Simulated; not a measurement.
**AlH₂− (singlet): one geometry, many settings at distance Al1–H2 = 3.675 Å**

Aim: run AlH₂− (singlet) at one geometry under a spread of methods and options, and see what each costs and gives.

Computed with an electronic-structure code, Gaussian basis. Level: the settings change from run to run.

17 further runs of the same task are left out: 13 that didn't finish, 4 set aside as unsound or not needed.

## Step 1: What is computed

The geometry derives from a PBE0/def2-TZVPD stationary point (not a proven minimum). One bond is set to the value named and the two fragments are kept rigid.

3 atoms, charge -1, spin multiplicity 1.

Atoms are counted from 1 here; the program's logs count them from 0.

Bond lengths: Al1–H3 1.697 Å.

As a file:

```xyz
3
charge -1, multiplicity 1
Al    0.00000   -0.12829    0.04996
H     0.00000    2.39671   -2.62024
H     0.00000    1.03755    1.28284
```

## Step 2: CASSCF(4,4)/6-31++G**

in.yaml reads:

```yaml
crystal:
  periodic: [false, false, false]
  atoms:
    - {symbol: Al, position_ang: [0.000000, -0.128292, 0.049961]}
    - {symbol: H, position_ang: [0.000000, 2.396711, -2.620242]}
    - {symbol: H, position_ang: [0.000000, 1.037549, 1.282841]}
basis:
  gaussian: {orbitals: "6-31++G**"}
total_charge: -1
correlation: {active_space: {window: {electrons: 4, orbitals: 4}, states: [{multiplicity: 1, weights: [1, 1]}, {multiplicity: 3, weights: [1]}], root: 1}}
output: {forces: true}
```

The run is started by

```bash
$ dft run in.yaml --threads 1 --pin off --events-out ev --progress --plain --max-ram 2393MiB
```

The program printed:

```text
Functional definition: HF
  name "HF"
  cite "Fock, Z. Phys. 61, 126 (1930) doi:10.1007/BF01340294"
  parent pbe
  exchange = exact_x
  correlation = 0
530 factors; integrals over basis functions are off by at most 2.4e-7 eV
mean field evaluation 1: about -6609.8349 eV, gradient 1.0e1 eV
mean field evaluation 2: about -6609.8363 eV, gradient 1.0e1 eV
mean field evaluation 4: about -6610.8440 eV, gradient 7.9e-1 eV
mean field evaluation 8: about -6610.8535 eV, gradient 1.6e-3 eV
mean field -6610.85353555 eV, -242.9443864338 hartree, gradient 1.2e-6 eV, S^2 0.000000; 0 other end points of the search recorded, 0 dependent functions left out
reference -6610.85353555 eV, -242.9443864338 hartree; 8, 8 occupied and 27, 27 virtual orbitals, 530 factors
state -6611.48554347 eV, -242.9676122967 hartree
state -6610.49109086 eV, -242.9310668374 hartree
state -6610.55321659 eV, -242.9333499158 hartree
the calculation of the forces begins
Total energy: -6610.49109086 eV, -242.9310668374 hartree
Atom 0 at     0.000000    -0.128292     0.049961 Å, force    -0.000000    -0.075913    -0.019014 eV/Å
Atom 1 at     0.000000     2.396711    -2.620242 Å, force     0.000000     0.017888     0.001183 eV/Å
Atom 2 at     0.000000     1.037549     1.282841 Å, force     0.000000     0.058026     0.017831 eV/Å
Dipole moment:    -0.000000     0.497855    -0.423772 e Å
```

Run time: 0.57 s. Hardware: 1 thread of Arm Neoverse V1, shared host.

From the report: 36 determinants; active occupations (of the averaged states) 1.96, 1.21, 0.68, 0.15.

## Step 3: CISD/def2-SVP

in.yaml reads:

```yaml
crystal:
  periodic: [false, false, false]
  atoms:
    - {symbol: Al, position_ang: [0.000000, -0.128292, 0.049961]}
    - {symbol: H, position_ang: [0.000000, 2.396711, -2.620242]}
    - {symbol: H, position_ang: [0.000000, 1.037549, 1.282841]}
basis:
  gaussian: {orbitals: def2-SVP}
total_charge: -1
correlation: {active_space: {ras: {orbitals: [3, 0, 20], electrons: 6, max_holes: 2, max_particles: 2}, fixed_orbitals: true}}
accuracy: high
```

The command is unchanged.

The program printed:

```text
Functional definition: HF
  name "HF"
  cite "Fock, Z. Phys. 61, 126 (1930) doi:10.1007/BF01340294"
  parent pbe
  exchange = exact_x
  correlation = 0
455 factors; integrals over basis functions are off by at most 6.3e-9 eV
mean field evaluation 1: about -6607.4218 eV, gradient 1.1e1 eV
mean field evaluation 2: about -6607.4229 eV, gradient 1.1e1 eV
mean field evaluation 4: about -6608.4620 eV, gradient 7.6e-1 eV
mean field evaluation 8: about -6608.4705 eV, gradient 1.5e-3 eV
mean field -6608.47045586 eV, -242.8568098708 hartree, gradient 9.9e-9 eV, S^2 0.000000; 0 other end points of the search recorded, 0 dependent functions left out
reference -6608.47045586 eV, -242.8568098708 hartree; 8, 8 occupied and 20, 20 virtual orbitals, 455 factors
state -6610.99722022 eV, -242.9496667482 hartree
Total energy: -6610.99722022 eV, -242.9496667482 hartree
```

Run time: 0.39 s. Hardware: 1 thread of Arm Neoverse V1, shared host.

From the report: 2,809 determinants.

## Step 4: MP2 on RHF/cc-pVTZ

in.yaml reads:

```yaml
crystal:
  periodic: [false, false, false]
  atoms:
    - {symbol: Al, position_ang: [0.000000, -0.128292, 0.049961]}
    - {symbol: H, position_ang: [0.000000, 2.396711, -2.620242]}
    - {symbol: H, position_ang: [0.000000, 1.037549, 1.282841]}
basis:
  gaussian: {orbitals: cc-pVTZ, point_charges: [{charge: 1.00, position_ang: [3.384, 0.282, -0.679]}]}
total_charge: -1
magnetization: {spin_polarized: false}
correlation: {method: mp2, electrons: outside_noble_gas}
```

Same command.

The program printed, cut to the lines that bear on the results:

```text
Functional definition: HF
  name "HF"
  cite "Fock, Z. Phys. 61, 126 (1930) doi:10.1007/BF01340294"
  parent pbe
[...]
359 factors; integrals over basis functions are off by at most 9.1e-4 eV
[...]
mean field -6614.74520838 eV, -243.0874027726 hartree, gradient 2.5e-6 eV, S^2 0.000000; 0 other end points of the search recorded, 0 dependent functions left out; unrestricted orbitals would lower it
[...]
unrestricted determinant -6616.09723307 eV, -243.1370887637 hartree, S^2 1.0699
5 core orbitals not correlated: weight in the atoms' cores, before any rotation towards them, 1.000 or more for the frozen orbitals, at most 0.000 for the correlated occupied ones
reference -6614.74520838 eV, -243.0874027726 hartree; 3, 3 occupied and 54, 54 virtual orbitals, 359 factors
second order -2.53392804 eV of doubles, -0.00000000 eV of singles
Total energy: -6617.27913642 eV, -243.1805229106 hartree
```

It took 0.39 s on 1 thread of Arm Neoverse V1, shared host.

## Step 5: MP2 on UHF/def2-mTZVP

in.yaml reads:

```yaml
crystal:
  periodic: [false, false, false]
  atoms:
    - {symbol: Al, position_ang: [0.000000, -0.128292, 0.049961]}
    - {symbol: H, position_ang: [0.000000, 2.396711, -2.620242]}
    - {symbol: H, position_ang: [0.000000, 1.037549, 1.282841]}
basis:
  gaussian: {orbitals: def2-mTZVP}
total_charge: -1
magnetization: {spin_polarized: true, initial_magnetization: 0}
correlation: {method: mp2, electrons: all}
accuracy: high
scf: {lower_state_search: off}
output: {forces: true}
```

Same command.

The program printed, cut to the lines that bear on the results:

```text
Functional definition: HF
  name "HF"
  cite "Fock, Z. Phys. 61, 126 (1930) doi:10.1007/BF01340294"
  parent pbe
[...]
454 factors; integrals over basis functions are off by at most 3.8e-9 eV
[...]
mean field -6610.99386972 eV, -242.9495436195 hartree, gradient 3.4e-8 eV, S^2 0.496556; 2 other end points of the search recorded, 0 dependent functions left out
reference -6610.99386972 eV, -242.9495436195 hartree; 8, 8 occupied and 20, 20 virtual orbitals, 454 factors
second order -3.26060771 eV of doubles, -0.00000000 eV of singles
[...]
Total energy: -6614.25447743 eV, -243.0693687427 hartree
Atom 0 at     0.000000    -0.128292     0.049961 Å, force     0.000000     0.321313    -0.401385 eV/Å
Atom 1 at     0.000000     2.396711    -2.620242 Å, force    -0.000000    -0.387637     0.477419 eV/Å
Atom 2 at     0.000000     1.037549     1.282841 Å, force    -0.000000     0.066325    -0.076034 eV/Å
Dipole moment:    -0.053495    -1.524178     1.828830 e Å
Checks for a lower state left out: starts, cluster_reference, orbital_swaps, neighbouring_geometries, increment
```

Run time: 0.48 s. Hardware: 1 thread of Arm Neoverse V1, shared host.

From the report: ⟨S²⟩ of the determinant 0.497 (pure singlet: 0.00).

## Step 6: BCCD on UHF/6-31G*

in.yaml reads:

```yaml
crystal:
  periodic: [false, false, false]
  atoms:
    - {symbol: Al, position_ang: [0.000000, -0.128292, 0.049961]}
    - {symbol: H, position_ang: [0.000000, 2.396711, -2.620242]}
    - {symbol: H, position_ang: [0.000000, 1.037549, 1.282841]}
basis:
  gaussian: {orbitals: "6-31G*", fitting: {mean_field: def2-universal-jkfit}}
total_charge: -1
magnetization: {spin_polarized: true, initial_magnetization: 0}
correlation: {method: bccd, electrons: outside_noble_gas}
scf: {lower_state_search: full}
output: {forces: true}
```

Same command.

The program printed, cut to the lines that bear on the results:

```text
Functional definition: HF
  name "HF"
  cite "Fock, Z. Phys. 61, 126 (1930) doi:10.1007/BF01340294"
  parent pbe
[...]
164 factors; integrals over basis functions are off by at most 1.9e-1 eV
[...]
mean field -6610.35964643 eV, -242.9262363434 hartree, gradient 4.6e-7 eV, S^2 0.838765; 28 other end points of the search recorded, 0 dependent functions left out
determinant -6610.35964643 eV, -242.9262363434 hartree, with singles and doubles -6612.28305044 eV, -242.9969201373 hartree
determinant -6610.13269268 eV, -242.9178959472 hartree, with singles and doubles -6611.80799049 eV, -242.9794620060 hartree
determinant -6608.55540684 eV, -242.8599317615 hartree, with singles and doubles -6610.54994205 eV, -242.9332295787 hartree
determinant -6608.40330195 eV, -242.8543420099 hartree, with singles and doubles -6610.38331213 eV, -242.9271060421 hartree
[...]
determinant -6610.13269268 eV, -242.9178959472 hartree, with singles and doubles -6611.81420613 eV, -242.9796904267 hartree
5 core orbitals not correlated: weight in the atoms' cores, before any rotation towards them, 1.000 or more for the frozen orbitals, at most 0.000 for the correlated occupied ones
reference -6610.35964643 eV, -242.9262363434 hartree; 3, 3 occupied and 15, 15 virtual orbitals, 164 factors
second order -1.23941660 eV of doubles, -0.00000000 eV of singles
cycle   1  -2.18229564 eV  change   -1.5e-1 eV  update   9.9e-2
[...]
cycle  10  -2.04372300 eV  change    6.4e-8 eV  update   5.0e-8
[...]
Total energy: -6612.40336942 eV, -243.0013417784 hartree
Atom 0 at     0.000000    -0.128292     0.049961 Å, force     0.000000     0.442246    -0.527825 eV/Å
Atom 1 at     0.000000     2.396711    -2.620242 Å, force    -0.000000    -0.490654     0.555098 eV/Å
Atom 2 at     0.000000     1.037549     1.282841 Å, force    -0.000000     0.048408    -0.027273 eV/Å
Dipole moment:    -0.000089    -0.595347     0.833914 e Å
```

Run time: 2.1 s. Hardware: 1 thread of Arm Neoverse V1, shared host.

From the report: ⟨S²⟩ of the determinant 0.839 (pure singlet: 0.00); correlation -2.0437 eV; largest double amplitude 0.29. The determinant is far from a pure spin state, so its energy mixes those of several spin states (harmless only where they are near-degenerate, as at dissociation).

## Step 7: CCSDT(Q)/B on UHF/6-31G

in.yaml reads:

```yaml
crystal:
  periodic: [false, false, false]
  atoms:
    - {symbol: Al, position_ang: [0.000000, -0.128292, 0.049961]}
    - {symbol: H, position_ang: [0.000000, 2.396711, -2.620242]}
    - {symbol: H, position_ang: [0.000000, 1.037549, 1.282841]}
basis:
  gaussian: {orbitals: 6-31G}
total_charge: -1
magnetization: {spin_polarized: true, initial_magnetization: 0}
correlation: {method: ccsdt_q_b, electrons: all}
```

The command is unchanged.

The program printed, cut to the lines that bear on the results:

```text
Functional definition: HF
  name "HF"
  cite "Fock, Z. Phys. 61, 126 (1930) doi:10.1007/BF01340294"
  parent pbe
[...]
334 factors; integrals over basis functions are off by at most 6.1e-8 eV
[...]
mean field -6610.09282651 eV, -242.9164308925 hartree, gradient 1.8e-6 eV, S^2 0.778638; 23 other end points of the search recorded, 0 dependent functions left out
determinant -6610.09282651 eV, -242.9164308925 hartree, with singles and doubles -6611.63651165 eV, -242.9731602751 hartree
determinant -6609.86285603 eV, -242.9079796332 hartree, with singles and doubles -6611.10074418 eV, -242.9534711834 hartree
determinant -6608.31867607 eV, -242.8512320665 hartree, with singles and doubles -6610.12557898 eV, -242.9176345234 hartree
determinant -6608.21666911 eV, -242.8474833798 hartree, with singles and doubles -6609.88997869 eV, -242.9089763724 hartree
[...]
determinant -6607.34012523 eV, -242.8152709862 hartree, with singles and doubles -6608.51953090 eV, -242.8586133450 hartree
determinant -6606.73084346 eV, -242.7928802942 hartree, with singles and doubles -6608.93534840 eV, -242.8738943565 hartree
determinant -6610.09282651 eV, -242.9164308925 hartree, with singles and doubles -6611.76488032 eV, -242.9778777366 hartree
determinant -6609.86285603 eV, -242.9079796332 hartree, with singles and doubles -6611.10323251 eV, -242.9535626281 hartree
determinant -6609.66961071 eV, -242.9008779985 hartree, with singles and doubles -6611.77824936 eV, -242.9783690397 hartree
reference -6610.09282651 eV, -242.9164308925 hartree; 8, 8 occupied and 9, 9 virtual orbitals, 334 factors
second order -0.94210877 eV of doubles, -0.00000000 eV of singles
cycle   1  -1.21073335 eV  change   -2.7e-1 eV  update   6.9e-2
[...]
cycle  25  -1.74357187 eV  change    5.5e-7 eV  update   5.0e-7
perturbative correction -0.00248345 eV, -0.0000912650 hartree
Total energy: -6611.83888183 eV, -242.9805972418 hartree
```

Run time: 7.5 s. Hardware: 1 thread of Arm Neoverse V1, shared host.

From the report: ⟨S²⟩ of the determinant 0.779 (pure singlet: 0.00); correlation -1.7461 eV; T1 0.090; largest double amplitude 0.31. The determinant is far from a pure spin state, so its energy mixes those of several spin states (harmless only where they are near-degenerate, as at dissociation).

## Step 8: The runs in one table

```tsv
level	correlated	functions	energy (eV)	time
CASSCF(4,4)/6-31++G** (excited root 1 of an average)		35	-6610.4911	0.57 s
CISD/def2-SVP	outside noble gas	28	-6610.9972	0.39 s
MP2 on RHF/cc-pVTZ (beside a point charge)	outside noble gas	62	-6617.2791	0.39 s
MP2 on UHF/def2-mTZVP	all	28	-6614.2545	0.48 s
BCCD on UHF/6-31G*	outside noble gas	23	-6612.4034	2.1 s
CCSDT(Q)/B on UHF/6-31G	all	17	-6611.8389	7.5 s
```

## Step 9: What came out

| quantity | value |
| --- | --- |
| runs | 6 |
| quickest | CISD/def2-SVP, 0.39 s |
| slowest | CCSDT(Q)/B on UHF/6-31G, 7.5 s |

**Reading.** Total energies in different bases, with other cores or another treatment of relativity can't be set against each other. CCSDT(Q)/B on UHF/6-31G took 19 times as long as CISD/def2-SVP; the jobs differ in more than the method.
